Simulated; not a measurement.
# H₃S+ (singlet): inputs that go wrong at distance S1–H2 = 3.735 Å

4 inputs are run for H₃S+ (singlet) as typed; the log has to tell whether the result can be used and what must change.

Method: the settings change from run to run; program: unnamed code, Gaussian basis.

## (1) What is computed

The geometry derives from a PBE0/def2-TZVP stationary point (not a proven minimum). One bond is set to the value named and the two fragments are kept rigid.

4 atoms, charge 1, spin multiplicity 1.

Atoms are counted from 1 here; the program's logs count them from 0.

Bond lengths: S1–H3 1.357 Å, S1–H4 1.357 Å. Angles: H3–S1–H4 94.1°.

## (2) Attempt 1

Contents of in.yaml:

```yaml
crystal:
  periodic: [false, false, false]
  atoms:
    - {symbol: S, position_ang: [3.088598, 0.332842, 1.914010]}
    - {symbol: H, position_ang: [3.088598, 0.032842, 1.914010]}
    - {symbol: H, position_ang: [-0.645707, 0.986850, 0.622137]}
    - {symbol: H, position_ang: [-0.624526, -1.000438, 0.622057]}
basis:
  gaussian: {orbitals: "6-31++G**"}
total_charge: 1
correlation: {active_space: {window: {electrons: 4, orbitals: 3}}}
output: {forces: true}
```

Launch:

```console
> dft run in.yaml --threads 1 --pin off --events-out ev --progress --plain --max-ram 2393MiB
```

Standard output:

```text
Functional definition: HF
  name "HF"
  cite "Fock, Z. Phys. 61, 126 (1930) doi:10.1007/BF01340294"
  parent pbe
  exchange = exact_x
  correlation = 0
358 factors; integrals over basis functions are off by at most 6.4e-4 eV
mean field evaluation 1: about -10628.9592 eV, gradient 4.0e1 eV
mean field evaluation 2: about -10628.9706 eV, gradient 4.0e1 eV
mean field evaluation 4: about -10633.4966 eV, gradient 2.2e1 eV
mean field evaluation 8: about -10643.3429 eV, gradient 1.2e1 eV
mean field evaluation 16: about -10644.1129 eV, gradient 6.4e-7 eV
mean field evaluation 32: about -10643.8381 eV, gradient 1.1e0 eV
mean field -10644.11293815 eV, -391.1639356383 hartree, gradient 1.5e-6 eV, S^2 0.000000; 5 other end points of the search recorded, 0 dependent functions left out
reference -10644.11293815 eV, -391.1639356383 hartree; 9, 9 occupied and 32, 32 virtual orbitals, 358 factors
state -10646.79370798 eV, -391.2624521122 hartree
the calculation of the forces begins
Total energy: -10646.79370798 eV, -391.2624521122 hartree
Atom 0 at     3.088598     0.332842     1.914010 Å, force    -0.542706  1262.585810    -0.187966 eV/Å
Atom 1 at     3.088598     0.032842     1.914010 Å, force     0.475519 -1262.616150     0.164708 eV/Å
Atom 2 at    -0.645707     0.986850     0.622137 Å, force     0.075009    -1.392043     0.020688 eV/Å
Atom 3 at    -0.624526    -1.000438     0.622057 Å, force    -0.007821     1.422383     0.002570 eV/Å
Dipole moment:    -3.247777    -0.426445    -1.126675 e Å
```

Run time: 3 s. Hardware: 1 thread of AMD EPYC, shared host.

**Diagnosis.** The run converged, which proves nothing about the input. One atom lies on top of another. The shortest distance is 0.30 Å, against 1.36 Å in the geometry of step 1. Its energy belongs to another geometry. To mend it, restore its position.

## (3) Attempt 2

Contents of in.yaml:

```yaml
crystal:
  periodic: [false, false, false]
  atoms:
    - {symbol: S, position_ang: [-0.057159, -0.000605, -0.099276]}
    - {symbol: H, position_ang: [3.088598, 0.032842, 1.914010]}
    - {symbol: H, position_ang: [-0.645707, 0.986850, 0.622137]}
    - {symbol: H, position_ang: [-0.624526, -1.000438, 0.622057]}
basis:
  gaussian: {orbitals: "6-31G*"}
total_charge: 1
magnetization: {spin_polarized: false}
hamiltonian: {pseudopotentials: {relativity: none}}
correlation: {method: ccsd_t, frozen_orbitals: {S: 20}}
```

Launched as before.

Standard output:

```text
Functional definition: HF
  name "HF"
  cite "Fock, Z. Phys. 61, 126 (1930) doi:10.1007/BF01340294"
  parent pbe
  exchange = exact_x
  correlation = 0
Error: "frozen_orbitals" has no count for H
```

Wall time 0.1 s (1 thread of AMD EPYC, shared host).

**Diagnosis.** The run was refused. The frozen-orbital counts are incomplete or too large. Fix: leave frozen_orbitals out, or give each element a count that its core has.

## (4) Attempt 3

Contents of in.yaml:

```yaml
crystal:
  periodic: [false, false, false]
  atoms:
    - {symbol: S, position_ang: [-0.057159, -0.000605, -0.099276]}
    - {symbol: H, position_ang: [3.088598, 0.032842, 1.914010]}
    - {symbol: H, position_ang: [-0.645707, 0.986850, 0.622137]}
    - {symbol: H, position_ang: [-0.624526, -1.000438, 0.622057]}
basis:
  gaussian: {orbitals: "6-31G*", point_charges: [{charge: 1.00, position_ang: [6.758, 0.280, -0.520]}]}
total_charge: 1
correlation: {active_space: {window: {electrons: 2, orbitals: 2}, states: [{multiplicity: 2, weights: [-1, 1]}]}}
scf: {lower_state_search: off}
```

Same command.

Standard output:

```text
Error: set 0 asks for 2 states and needs as many positive weights; it has [-1.0, 1.0]
```

It took 0.06 s on 1 thread of AMD EPYC, shared host.

**Diagnosis.** The run was refused. The states' weights or spin are impossible. Fix: give positive weights and a multiplicity that fits. The input holds other settings too (mean of several states, beside a point charge).

## (5) Attempt 4

Contents of in.yaml:

```yaml
crystal:
  periodic: [false, false, false]
  atoms:
    - {symbol: S, position_ang: [-0.057159, -0.000605, -0.099276]}
    - {symbol: H, position_ang: [3.088598, 0.032842, 1.914010]}
    - {symbol: H, position_ang: [-0.645707, 0.986850, 0.622137]}
    - {symbol: H, position_ang: [-0.624526, -1.000438, 0.622057]}
basis:
  gaussian: {orbitals: "6-31++G**", point_charges: [{charge: 0.50, position_ang: [6.244, -0.353, 0.315]}]}
total_charge: 1
magnetization: {spin_polarized: false}
correlation: {method: ccsd_t, frozen_orbitals: {S: 0}}
accuracy: high
scf: {lower_state_search: light}
output: {forces: true}
```

Launched as before.

Standard output:

```text
Functional definition: HF
  name "HF"
  cite "Fock, Z. Phys. 61, 126 (1930) doi:10.1007/BF01340294"
  parent pbe
  exchange = exact_x
  correlation = 0
Error: "frozen_orbitals" has no count for H
```

It took 0.09 s on 1 thread of AMD EPYC, shared host.

**Diagnosis.** The run was refused. The frozen-orbital counts are incomplete or too large. Cure: leave frozen_orbitals out, or give each element a count that its core has. The input holds other settings too (beside a point charge).

## (6) Summary

```tsv
attempt	level	ended	cause	time
1	CASSCF(4,3)/6-31++G**	converged	one atom lies on top of another	3 s
2	CCSD(T) on RHF/6-31G*	refused	the frozen-orbital counts are incomplete or too large	0.1 s
3	CASSCF(2,2)/6-31G*	refused	the states' weights or spin are impossible	0.06 s
4	CCSD(T) on RHF/6-31++G**	refused	the frozen-orbital counts are incomplete or too large	0.09 s
```

1 converged, 3 refused. The input that converges on a wrong geometry or spin is the dangerous one: no error points at it, so geometry and ⟨S²⟩ have to be checked.
